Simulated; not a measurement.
## Cu₃Pt, first-principles data

Cu3Pt:
```yaml
crystal:
  lattice:
    - [3.68477, 0.00000, 0.00000]
    - [0.00000, 3.68477, 0.00000]
    - [0.00000, 0.00000, 3.68477]
  atoms:
    - { symbol: Pt, position: [0.00000, 0.00000, 0.00000] }
    - { symbol: Cu, position: [0.00000, 0.50000, 0.50000] }
    - { symbol: Cu, position: [0.50000, 0.00000, 0.50000] }
    - { symbol: Cu, position: [0.50000, 0.50000, 0.00000] }
```

Space group Pm-3m (No. 221), Cu3Au type; conventional cell a = 3.6848 Å, b = 3.6848 Å, c = 3.6848 Å, α = 90.00°, β = 90.00°, γ = 90.00°.

Method: r²SCAN (plane waves, PAW). The cell and atoms are relaxed at this level. Other levels are named where they apply.

**Cell and energy**

Volume per atom: 12.51 Å³
Density: 12.80 g/cm³
Formation energy from the elements (no fitted shifts): -0.16 eV/atom

**Electronic structure**

* **Electronic character**: metallic (no gap)
* **Density of states at the Fermi level**: 0.51 states/eV per atom (mean over ±0.08 eV)
* **Gap with spin–orbit coupling**: none (metallic)

**Mechanics**

Bulk modulus (Birch–Murnaghan fit): 1890 kbar
Pressure derivative B′: 5.2

**Charges**

Bader charges: Pt -0.69, Cu +0.23 e

Measured values beside these (the calculation is for a static lattice, so differences also hold thermal and zero-point effects unless the basis says static lattice):

| quantity | measured | r²SCAN | basis and source |
|---|---|---|---|
| ΔH_f (eV/atom) | -0.11 | -0.16 | room temperature; 298 K; as given in Amanda Wang, Ryan Kingsbury, Matthew McDermott et al., Scientific Reports (2021), doi:10.1038/s41598-021-94550-5 |

The workflow started from an entry of the Crystallography Open Database (COD). Its standing as an ambient phase is unchecked. The r²SCAN relaxation kept the symmetry of its start; its stability against distortions is not shown here. No spin polarisation was allowed. The references are the lowest solids computed at this level, not always the standard phases. Scalar-relativistic: spin–orbit coupling is off unless named, which matters more the heavier the elements.

Potentials: the later of the program's two PAW sets.
